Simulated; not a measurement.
# AlH4+ (triplet): one geometry, many settings at distance Al1–H5 = 1.310 Å, part 2 of 2

Gaussian basis; the settings change from run to run. Earlier steps stand in the parts before.

**6. MP2 on ROHF/cc-pVDZ**

File in.yaml:

```yaml
crystal:
  periodic: [false, false, false]
  atoms:
    - {symbol: Al, position_ang: [0.004376, -0.009712, -0.004296]}
    - {symbol: H, position_ang: [0.625556, 1.400717, 0.621620]}
    - {symbol: H, position_ang: [-0.620578, -1.417128, 0.624638]}
    - {symbol: H, position_ang: [-0.625519, 1.393809, -0.636995]}
    - {symbol: H, position_ang: [0.503413, -1.117410, -0.494264]}
basis:
  gaussian: {orbitals: cc-pVDZ}
total_charge: 1
magnetization: {spin_polarized: false, initial_magnetization: 2}
correlation: {method: mp2, electrons: all}
scf: {lower_state_search: off}
```

Started as:

```console
$ dft run in.yaml --threads 1 --pin off --events-out ev --progress --plain --max-ram 2393MiB
```

Log:

```text
Functional definition: HF
  name "HF"
  cite "Fock, Z. Phys. 61, 126 (1930) doi:10.1007/BF01340294"
  parent pbe
  exchange = exact_x
  correlation = 0
these checks for a lower state are left out or cut short: stability, starts, cluster_reference, orbital_swaps, neighbouring_geometries, increment
354 factors; integrals over basis functions are off by at most 1.2e-3 eV
mean field evaluation 1: about -6631.3969 eV, gradient 7.9e0 eV
mean field evaluation 2: about -6631.3989 eV, gradient 7.9e0 eV
mean field evaluation 4: about -6631.9376 eV, gradient 7.0e-1 eV
mean field evaluation 8: about -6631.9572 eV, gradient 4.9e-3 eV
mean field -6631.95716400 eV, -243.7199304749 hartree, gradient 5.6e-6 eV, S^2 2.000000; 0 other end points of the search recorded, 0 dependent functions left out
reference -6631.95716400 eV, -243.7199304749 hartree; 9, 7 occupied and 29, 31 virtual orbitals, 354 factors
second order -2.06518082 eV of doubles, -0.17563066 eV of singles
Total energy: -6634.19797547 eV, -243.8022787777 hartree
Checks for a lower state left out: stability, starts, cluster_reference, orbital_swaps, neighbouring_geometries, increment
```

Run time: 0.15 s. Hardware: 1 thread of Arm Neoverse V1, shared host.

**7. BCCD on UHF/def2-mTZVP**

in.yaml, as its differences from that of step 6:

```diff
@@ -9,6 +9,6 @@
 basis:
-  gaussian: {orbitals: cc-pVDZ}
+  gaussian: {orbitals: def2-mTZVP}
 total_charge: 1
-magnetization: {spin_polarized: false, initial_magnetization: 2}
-correlation: {method: mp2, electrons: all}
-scf: {lower_state_search: off}
+magnetization: {spin_polarized: true, initial_magnetization: 2}
+correlation: {method: bccd, electrons: outside_noble_gas}
+scf: {lower_state_search: full}
```

Launched as before.

Log:

```text
Functional definition: HF
  name "HF"
  cite "Fock, Z. Phys. 61, 126 (1930) doi:10.1007/BF01340294"
  parent pbe
  exchange = exact_x
  correlation = 0
340 factors; integrals over basis functions are off by at most 4.8e-4 eV
mean field evaluation 1: about -6631.3425 eV, gradient 7.4e0 eV
mean field evaluation 2: about -6631.3448 eV, gradient 7.4e0 eV
mean field evaluation 4: about -6632.0570 eV, gradient 8.9e-1 eV
mean field evaluation 8: about -6632.0843 eV, gradient 1.0e-3 eV
mean field evaluation 16: about -6632.0814 eV, gradient 1.5e-1 eV
mean field evaluation 32: about -6602.2406 eV, gradient 3.1e1 eV
mean field evaluation 64: about -6607.3978 eV, gradient 2.8e1 eV
mean field evaluation 96: about -6627.7996 eV, gradient 1.6e-4 eV
mean field -6632.08427669 eV, -243.7246017803 hartree, gradient 8.4e-6 eV, S^2 2.032880; 4 other end points of the search recorded, 0 dependent functions left out
5 core orbitals not correlated: weight in the atoms' cores, before any rotation towards them, 1.000 or more for the frozen orbitals, at most 0.000 for the correlated occupied ones
reference -6632.08427669 eV, -243.7246017803 hartree; 4, 2 occupied and 25, 27 virtual orbitals, 340 factors
second order -1.19431114 eV of doubles, -0.00000000 eV of singles
cycle   1  -1.52488835 eV  change   -3.3e-1 eV  update   5.6e-2
cycle   2  -1.74455730 eV  change   -2.2e-1 eV  update   3.1e-2
cycle   3  -1.76293214 eV  change   -1.8e-2 eV  update   1.2e-2
cycle   4  -1.76937182 eV  change   -6.4e-3 eV  update   4.1e-3
cycle   5  -1.76743747 eV  change    1.9e-3 eV  update   1.8e-3
cycle   6  -1.76823554 eV  change   -8.0e-4 eV  update   9.0e-4
cycle   7  -1.76859246 eV  change   -3.6e-4 eV  update   3.0e-4
cycle   8  -1.76834095 eV  change    2.5e-4 eV  update   1.0e-4
cycle   9  -1.76837869 eV  change   -3.8e-5 eV  update   4.2e-5
cycle  10  -1.76838757 eV  change   -8.9e-6 eV  update   1.6e-5
cycle  11  -1.76839319 eV  change   -5.6e-6 eV  update   5.9e-6
Total energy: -6633.85266988 eV, -243.7895890313 hartree
```

Wall time 0.69 s (1 thread of Arm Neoverse V1, shared host).

From the report: ⟨S²⟩ of the determinant 2.033 (pure triplet: 2.00); correlation -1.7684 eV; largest double amplitude 0.05.

**8. NEVPT4(SD)(4,3)/STO-3G**

in.yaml, as its differences from that of step 7:

```diff
@@ -9,6 +9,6 @@
 basis:
-  gaussian: {orbitals: def2-mTZVP}
+  gaussian: {orbitals: STO-3G}
 total_charge: 1
-magnetization: {spin_polarized: true, initial_magnetization: 2}
-correlation: {method: bccd, electrons: outside_noble_gas}
-scf: {lower_state_search: full}
+magnetization: {spin_polarized: false, initial_magnetization: 2}
+correlation: {method: fic_nevpt4_sd, electrons: outside_noble_gas, active_space: {window: {electrons: 4, orbitals: 3}}}
+accuracy: high
```

The command is unchanged.

Log:

```text
Functional definition: HF
  name "HF"
  cite "Fock, Z. Phys. 61, 126 (1930) doi:10.1007/BF01340294"
  parent pbe
  exchange = exact_x
  correlation = 0
201 factors; integrals over basis functions are off by at most 1.3e-8 eV
mean field evaluation 1: about -6553.5256 eV, gradient 7.6e0 eV
mean field evaluation 2: about -6553.5399 eV, gradient 7.5e0 eV
mean field evaluation 4: about -6553.8628 eV, gradient 6.8e-1 eV
mean field evaluation 8: about -6553.8806 eV, gradient 1.8e-5 eV
mean field -6553.88057731 eV, -240.8506688363 hartree, gradient 1.1e-8 eV, S^2 2.000000; 0 other end points of the search recorded, 0 dependent functions left out
reference -6553.88057731 eV, -240.8506688363 hartree; 9, 7 occupied and 4, 6 virtual orbitals, 201 factors
state -6553.88057731 eV, -240.8506688363 hartree
state -6553.88057731 eV, -240.8506688363 hartree; corrected -6555.47737828 eV, -240.9093501898 hartree
WARN: 1 active orbitals are nearly empty or full. The corrections depend on them more than the energy does, and are more stable in an active space without them
Total energy: -6555.47737828 eV, -240.9093501898 hartree
```

Wall time 0.27 s (1 thread of Arm Neoverse V1, shared host).

From the report: 4 determinants; active occupations 2.00, 1.00, 1.00. The report marks this result as in doubt.

**9. HF/cc-pVDZ**

in.yaml, as its differences from that of step 8:

```diff
@@ -9,6 +9,6 @@
 basis:
-  gaussian: {orbitals: STO-3G}
+  gaussian: {orbitals: cc-pVDZ}
 total_charge: 1
 magnetization: {spin_polarized: false, initial_magnetization: 2}
-correlation: {method: fic_nevpt4_sd, electrons: outside_noble_gas, active_space: {window: {electrons: 4, orbitals: 3}}}
-accuracy: high
+hamiltonian: {xc: hf}
+output: {forces: true, orbitals: {seedname: orbitals}}
```

The command is unchanged.

Log:

```text
Functional definition: HF
  name "HF"
  cite "Fock, Z. Phys. 61, 126 (1930) doi:10.1007/BF01340294"
  parent pbe
  exchange = exact_x
  correlation = 0
354 factors; integrals over basis functions are off by at most 1.2e-3 eV
mean field evaluation 1: about -6631.3969 eV, gradient 7.9e0 eV
mean field evaluation 2: about -6631.3989 eV, gradient 7.9e0 eV
mean field evaluation 4: about -6631.9376 eV, gradient 7.0e-1 eV
mean field evaluation 8: about -6631.9572 eV, gradient 4.9e-3 eV
mean field -6631.95716400 eV, -243.7199304749 hartree, gradient 2.3e-5 eV, S^2 2.000000; 0 other end points of the search recorded, 0 dependent functions left out
the calculation of the forces begins
reference -6631.95716400 eV, -243.7199304749 hartree; 9, 7 occupied and 29, 31 virtual orbitals, 354 factors
Total energy: -6631.95716400 eV, -243.7199304749 hartree
Atom 0 at     0.004376    -0.009712    -0.004296 Å, force    -1.743282     6.476407     1.697291 eV/Å
Atom 1 at     0.625556     1.400717     0.621620 Å, force    -0.203961     0.088424     0.045904 eV/Å
Atom 2 at    -0.620578    -1.417128     0.624638 Å, force    -0.587801    -0.830910     0.588840 eV/Å
Atom 3 at    -0.625519     1.393809    -0.636995 Å, force    -0.047617     0.089287     0.203190 eV/Å
Atom 4 at     0.503413    -1.117410    -0.494264 Å, force     2.582660    -5.823207    -2.535226 eV/Å
Dipole moment:    -0.138651    -0.032038     0.137996 e Å
```

Run time: 0.24 s. Hardware: 1 thread of Arm Neoverse V1, shared host.

**10. CCSDT(Q)/B on ROHF/STO-3G**

in.yaml, as its differences from that of step 9:

```diff
@@ -9,6 +9,7 @@
 basis:
-  gaussian: {orbitals: cc-pVDZ}
+  gaussian: {orbitals: STO-3G}
 total_charge: 1
 magnetization: {spin_polarized: false, initial_magnetization: 2}
-hamiltonian: {xc: hf}
-output: {forces: true, orbitals: {seedname: orbitals}}
+hamiltonian: {pseudopotentials: {relativity: scalar}}
+correlation: {method: ccsdt_q_b, electrons: valence}
+scf: {lower_state_search: off}
```

Launched as before.

Log:

```text
Functional definition: HF
  name "HF"
  cite "Fock, Z. Phys. 61, 126 (1930) doi:10.1007/BF01340294"
  parent pbe
  exchange = exact_x
  correlation = 0
these checks for a lower state are left out or cut short: stability, starts, cluster_reference, orbital_swaps, neighbouring_geometries, increment
201 factors; integrals over basis functions are off by at most 2.5e-8 eV
mean field evaluation 1: about -6562.6184 eV, gradient 7.5e0 eV
mean field evaluation 2: about -6562.6298 eV, gradient 7.5e0 eV
mean field evaluation 4: about -6562.9514 eV, gradient 6.8e-1 eV
mean field evaluation 8: about -6562.9695 eV, gradient 1.5e-5 eV
mean field -6562.96945177 eV, -241.1846788119 hartree, gradient 1.7e-6 eV, S^2 2.000000; 0 other end points of the search recorded, 0 dependent functions left out
5 core orbitals not correlated: weight in the atoms' cores, before any rotation towards them, 0.999 or more for the frozen orbitals, at most 0.001 for the correlated occupied ones
reference -6562.96945177 eV, -241.1846788119 hartree; 4, 2 occupied and 4, 6 virtual orbitals, 201 factors
second order -0.87068139 eV of doubles, -0.14860274 eV of singles
cycle   1  -1.39477191 eV  change   -3.7e-1 eV  update   6.3e-2
cycle   2  -1.66547460 eV  change   -2.7e-1 eV  update   3.2e-2
cycle   3  -1.70437567 eV  change   -3.9e-2 eV  update   1.2e-2
cycle   4  -1.71907880 eV  change   -1.5e-2 eV  update   4.2e-3
cycle   5  -1.71414706 eV  change    4.9e-3 eV  update   1.9e-3
cycle   6  -1.71624178 eV  change   -2.1e-3 eV  update   8.2e-4
cycle   7  -1.71628318 eV  change   -4.1e-5 eV  update   2.7e-4
cycle   8  -1.71602141 eV  change    2.6e-4 eV  update   1.2e-4
cycle   9  -1.71621403 eV  change   -1.9e-4 eV  update   3.6e-5
cycle  10  -1.71615676 eV  change    5.7e-5 eV  update   1.2e-5
cycle  11  -1.71616204 eV  change   -5.3e-6 eV  update   3.5e-6
cycle  12  -1.71616316 eV  change   -1.1e-6 eV  update   1.5e-6
cycle  13  -1.71616287 eV  change    2.9e-7 eV  update   4.0e-7
perturbative correction -0.00085128 eV, -0.0000312838 hartree
Total energy: -6564.68646591 eV, -241.2477779181 hartree
Relativity: scalar
Checks for a lower state left out: stability, starts, cluster_reference, orbital_swaps, neighbouring_geometries, increment
```

It took 1.1 s on 1 thread of Arm Neoverse V1, shared host.

From the report: correlation -1.7170 eV; T1 0.033; largest double amplitude 0.10.

**11. All runs side by side**

Where basis and cores are those of an earlier FCI/cc-pVDZ run (-6634.7822 eV), and the state is the same kind, the miss against it is given. † marks a result that the program doubts.

```tsv
level	correlated	functions	energy (eV)	from FCI (meV)	time
MRCISD+Q(2,3)/cc-pVDZ †	outside noble gas	38	-6634.8097	-27.5	0.63 s
CCSD(T) on ROHF/cc-pVDZ	valence	38	-6634.7641	18.1	1.2 s
BCCD(T) on ROHF/6-31++G** (beside a point charge)	valence	47	-6632.6171		3 s
CCSD on UHF/def2-TZVP	outside noble gas	61	-6635.2515		2.1 s
MP2 on ROHF/cc-pVDZ	all	38	-6634.1980		0.15 s
BCCD on UHF/def2-mTZVP	outside noble gas	34	-6633.8527		0.69 s
NEVPT4(SD)(4,3)/STO-3G †	outside noble gas	13	-6555.4774		0.27 s
HF/cc-pVDZ		38	-6631.9572	2825.0	0.24 s
CCSDT(Q)/B on ROHF/STO-3G (relativity set)	valence	13	-6564.6865		1.1 s
```

**12. What came out**

The summary covers parts 1 to 2.

| quantity | value |
| --- | --- |
| runs | 9 |
| quickest | MP2 on ROHF/cc-pVDZ, 0.15 s |
| slowest | BCCD(T) on ROHF/6-31++G** (beside a point charge), 3 s |

Total energies in different bases, with other cores or another treatment of relativity can't be set against each other. BCCD(T) on ROHF/6-31++G** (beside a point charge) took 20 times as long as MP2 on ROHF/cc-pVDZ; the jobs differ in more than the method. Among the correlated runs with a miss given, it spans -28 to +18 meV. Hartree-Fock, CASSCF and CASCI lack dynamic correlation by design.
